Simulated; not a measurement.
A run. Input:

Input:
```yaml
crystal:
  lattice:
    - [3.6937105991, 0.0, 0.0]
    - [-1.8468552996, 3.1988472131, 0.0]
    - [0.0, 0.0, 5.947415317]
  atoms:
    - { symbol: Zr, position: [0.0, 0.0, 0.0] }
    - { symbol: Se, position: [0.3333333333, 0.6666666667, 0.2662706066] }
    - { symbol: Se, position: [0.6666666667, 0.3333333333, 0.7337293934] }
kpoints:
  mp_grid: { grid: [13, 13, 7] }
  band_path:
    path:
      - [[0.0, 0.0, 0.0], [0.5, 0.0, 0.0], [0.3333333333, 0.3333333333, 0.0], [0.0, 0.0, 0.0], [0.0, 0.0, 0.5], [0.5, 0.0, 0.5], [0.3333333333, 0.3333333333, 0.5], [0.0, 0.0, 0.5]]  # Γ-M-K-Γ-A-L-H-A
      - [[0.5, 0.0, 0.5], [0.5, 0.0, 0.0]]  # L-M
      - [[0.3333333333, 0.3333333333, 0.5], [0.3333333333, 0.3333333333, 0.0]]  # H-K
    npoints: 12
basis: { xc_grid: 2 }
hamiltonian:
  xc: lda
  pseudopotentials: { kind: paw }
scf:
  n_extra_bands: 8
  convergence: { dr2_threshold: 0.0000000001 }
  occupations: { method: gaussian, width: 0.05 }
checkpoint: { write: metal.run }
output:
  forces: true
  stress: true
  eigenvalues: true
  cutoff_correction: 700 eV
  dos:
    e_range: [-15.0, 12.0]
    de: 0.05
    nscf_kmesh: { grid: [19, 19, 11] }
    projected: { site_lists: { cell: [Se, Zr] } }
```

Output (shortened):

```
Pseudopotential: Zr, paw, valence charge 12
Pseudopotential: Se, paw, valence charge 16
Functional definition: SPW92
Crystal: 3 atoms, lattice volume = 70.272 Å³
Basis set: ecut = 420 eV, 1387 PW (Γ), exchange–correlation on 50×50×80 points (8 copies of the dense FFT grid, shifted against one another)
Bands: 30, of which v1, the nominal top of the filled ones, is band 22 counted from 1 (21 counted from 0)
Symmetry: 12 space group operations
Space group: P-3m1 (ITA 164), of the structure as read, at distance tolerance 4.1e-5 Å
k-points: 126 of 1183
SCF iter   1: F=—  HF=-14848.038496 eV  |F-HF|=—  |Δ(HF+E_count)|=         —  Δρ=4.62e-3  dr2=5.66e-3  ethr=1.77e-3  ⟨swp⟩=5.6  Hψ=15929  notcnv=0  defer=60
preconditioner: auto → Resta (q_TF=auto, 2.523 Å⁻¹)
SCF iter   2: F=—  HF=-14848.037209 eV  |F-HF|=—  |Δ(HF+E_count)|=   1.29e-3  Δρ=2.51e-3  dr2=1.74e-3  ethr=1.29e-5  ⟨swp⟩=1.8  Hψ=5204  notcnv=0  defer=117
SCF iter   3: F=—  HF=-14848.037084 eV  |F-HF|=—  |Δ(HF+E_count)|=   1.25e-4  Δρ=4.42e-4  dr2=2.16e-4  ethr=3.95e-6  ⟨swp⟩=2.0  Hψ=6263  notcnv=0  defer=117
SCF iter   4: F=—  HF=-14848.037067 eV  |F-HF|=—  |Δ(HF+E_count)|=   1.65e-5  Δρ=1.74e-4  dr2=2.75e-5  ethr=4.91e-7  ⟨swp⟩=2.0  Hψ=4112  notcnv=0  defer=117
SCF iter   5: F=—  HF=-14848.037066 eV  |F-HF|=—  |Δ(HF+E_count)|=   9.72e-7  Δρ=4.41e-5  dr2=2.01e-6  ethr=6.25e-8  ⟨swp⟩=3.0  Hψ=5902  notcnv=0  defer=117
SCF iter   6: F=—  HF=-14848.037066 eV  |F-HF|=—  |Δ(HF+E_count)|=   5.33e-7  Δρ=1.39e-5  dr2=1.73e-7  ethr=4.57e-9  ⟨swp⟩=2.0  Hψ=6126  notcnv=0  defer=117
SCF iter   7: F=—  HF=-14848.037066 eV  |F-HF|=—  |Δ(HF+E_count)|=   8.76e-8  Δρ=3.40e-6  dr2=1.97e-8  ethr=3.93e-10  ⟨swp⟩=2.0  Hψ=4413  notcnv=0  defer=117
SCF iter   8: F=—  HF=-14848.037066 eV  |F-HF|=—  |Δ(HF+E_count)|=   2.80e-9  Δρ=6.60e-7  dr2=3.70e-10  ethr=4.48e-11  ⟨swp⟩=2.0  Hψ=6134  notcnv=0  defer=117
SCF iter   9: F=-14848.037066 eV  HF=-14848.037066 eV  |F-HF|=0.00e0  |Δ(HF+E_count)|=  1.40e-10  Δρ=1.16e-7  dr2=1.50e-11  ethr=1.00e-12  ⟨swp⟩=8.0  Hψ=15080  notcnv=0
SCF 1 converged in 9 iterations: F = -14848.037066 eV  dr2 = 1.50e-11
NSCF: frozen V_eff on 111 k-points
NSCF: frozen V_eff on 390 k-points
SCF converged after 9 iterations
Free energy (F): -14848.037066 eV
Harris-Foulkes:  -14848.037066 eV  (|F-HF|=0.00e0)
Internal energy: -14848.036775 eV  (E = F + TS)
E sigma→0 (E₀):  -14848.036920 eV
Entropy (-TS):   -0.000291 eV (-0.097 meV/atom)
Estimated correction to a cutoff of 700 eV: -0.002949 eV
Fermi energy:    10.001365 eV
--- Per-component energies (eV) ---
  E_band       = -853.682797
  E_kinetic    = 574.367199
  E_local      = -5511.765302  (includes V_loc(G=0)·N_el)
  E_nonlocal   = -1096.415708
  E_hartree    = 2612.532449
  E_xc         = -369.731602
  E_vxc        = -390.238949  (∫ρ·V_xc dr)
  E_paw        = -6501.961070  (= ΣΔE_a)
  E_vpaw       = 345.306311  (= ΣTr[D̂ρ^β])
  E_aug_tail   = -0.001187  (compensation charges beyond the density's cutoff)
  E_ewald      = -4559.866679
  E_core_change = 4.805125  (= ΣΔE_core)
  E_smearing   = -0.000291  (= −TS)
  E_closure    =  0.000000  (closes the sum)
  Σ components = -14848.037066   (vs F -14848.037066, Δ=0.00e0)
  [band-id]    e_kinetic+e_local+e_nonlocal+2·e_hartree+e_vxc+e_vpaw+e_augmentation_tail = -853.682738   (vs E_band -853.682797, Δ=5.94e-5)
--- Forces (eV/Å), atoms counted from 1 ---
  atom   1  Zr     0.00000000     0.00000000     0.00000000
  atom   2  Se     0.00000000     0.00000000    -0.00088413
  atom   3  Se     0.00000000     0.00000000     0.00088413
  max |Σ_I F_I| component: 4.63e-18 eV/Å
--- Stress (GPa, compression-positive) ---
       -0.000165       0.000000       0.000000
        0.000000      -0.000165       0.000000
        0.000000       0.000000       0.000883
  P = ⅓ Tr σ = 0.0002 GPa (0.002 kbar)
--- Band table (eV; the first three rows and the last of 126) ---
  k-point 0: bands = ["-39.2804", "-37.3371", "-37.3371", "-37.3363", "-37.3363", "-37.3333", "-37.3331", "-37.3238", "-37.3238", "-37.3237", "-37.3237", "-17.4191", "-17.2798", "-17.2798", "-3.7639", "-2.2277", "4.6492", "7.1970", "7.1970", "9.9685", …
  k-point 1: bands = ["-39.2804", "-37.3371", "-37.3371", "-37.3363", "-37.3363", "-37.3333", "-37.3331", "-37.3238", "-37.3238", "-37.3237", "-37.3237", "-17.4193", "-17.2798", "-17.2798", "-3.7069", "-2.3227", "4.8403", "7.2129", "7.2129", "9.5020", …
  k-point 2: bands = ["-39.2804", "-37.3371", "-37.3371", "-37.3363", "-37.3363", "-37.3333", "-37.3331", "-37.3239", "-37.3239", "-37.3236", "-37.3236", "-17.4197", "-17.2798", "-17.2798", "-3.5450", "-2.5665", "5.3655", "7.2500", "7.2500", "8.4748", …
  k-point 125: bands = ["-39.2646", "-37.3373", "-37.3369", "-37.3369", "-37.3326", "-37.3326", "-37.3319", "-37.3234", "-37.3232", "-37.3232", "-37.3226", "-17.4693", "-17.4308", "-17.3489", "-2.3991", "-2.2827", "5.7400", "5.8136", "6.5318", "7.1551", …
```

Cost: roughly 60 core-seconds on shared cores.

Symmetry was held in the LDA relaxation. No spin polarisation was allowed. A crystal of weakly bound layers computed without a dispersion correction: the cell and the soft elastic constants depend strongly on that. The measured gap is 1.18 eV (fundamental, indirect; temperature not stated; sources disagree; as given in Miłosz Rybak, Tomasz Woźniak, Magdalena Birowska et al., Nanomaterials (2022), arXiv:2210.12074), which this level misses. Spin–orbit coupling is left out wherever it is not named.

Potentials: the later of the program's two PAW sets.

The program is a plane-wave DFT code.
